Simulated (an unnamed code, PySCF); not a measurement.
System: C4H6, charge 0, singlet. C4H6 (SMILES C1[C@H]2[C@@H]1C2).
B3LYP-D3(BJ)/def2-TZVP minimum from the unnamed code:
```xyz
10

C     -0.0068     1.1349     0.3090
C      0.0062    -1.1329     0.3165
C      0.7428     0.0032    -0.3166
C     -0.7422    -0.0053    -0.3179
H     -0.0083     1.2368     1.3937
H     -0.0117     2.0774    -0.2278
H      0.0058    -1.2276     1.4018
H      0.0121    -2.0789    -0.2142
H      1.4255     0.0044    -1.1486
H     -1.4234    -0.0119    -1.1511
```

Total energies in hartree (unnamed code). Open shells are spin-unrestricted; no spin-orbit coupling. Correlated methods leave the cores frozen. No relativity. Where a partner has so few electrons that a lower coupled-cluster level is exact, that level stands in.

```csv
species,HF/cc-pVTZ,CCSD(T)/cc-pVTZ,HF/cc-pVQZ,CCSD(T)/cc-pVQZ,CCSD(T)/cc-pVDZ,CCSDT(Q)/cc-pVDZ
1: C4H6 (SMILES C1[C@H]2C[C@@H]12),-154.92502,-155.65273,-154.93483,-155.69798,-155.49215,-155.49405
2: C (triplet),-37.69157,-37.78076,-37.69331,-37.78654,-37.76038,-37.76071
3: H (doublet),-0.49981,-0.49981,-0.49995,-0.49995,-0.49928,-0.49928
```

Problem. Work out the enthalpy of formation at 298 K (by atomisation, with ideal-gas terms from PySCF's Hessian at B3LYP-D3(BJ)/def2-TZVP and the atoms' measured values of the G2/97 table; no spin-orbit terms) in kcal/mol: take Hartree-Fock from cc-pVQZ, extrapolate the CCSD(T) correlation energy as X^-3 (X = 3, 4), and add CCSDT(Q) - CCSD(T) in cc-pVDZ. The further terms named in the bracket sum to +1.65683 hartree. 1 hartree = 627.51 kcal/mol.

Solution. 
Species 1: correlation (64·(-0.76315) - 27·(-0.72771))/37 = -0.78901; step -0.00190; E1 = -154.93483 + (-0.78901) + (-0.00190) = -155.72574
Species 2: correlation (64·(-0.09323) - 27·(-0.08919))/37 = -0.09618; step -0.00033; E2 = -37.69331 + (-0.09618) + (-0.00033) = -37.78982
Species 3: correlation (64·(0.00000) - 27·(0.00000))/37 = 0.00000; step +0.00000; E3 = -0.49995 + (0.00000) + (+0.00000) = -0.49995
+1·E1 -4·E2 -6·E3 +1.65683 = 0.09007 hartree = 56.5 kcal/mol. Measured: 51.9 kcal/mol, 217.1 kJ/mol (G2/97 table in ASE (Curtiss et al.)); atomic spin-orbit terms, which the calculations lack, would raise the computed values. The composite differs from it by +4.6 kcal/mol; core, relativistic and spin-orbit terms are not in it. So large a gap may also come from another state or conformer, or from a fault of the table, which was not checked at its source.
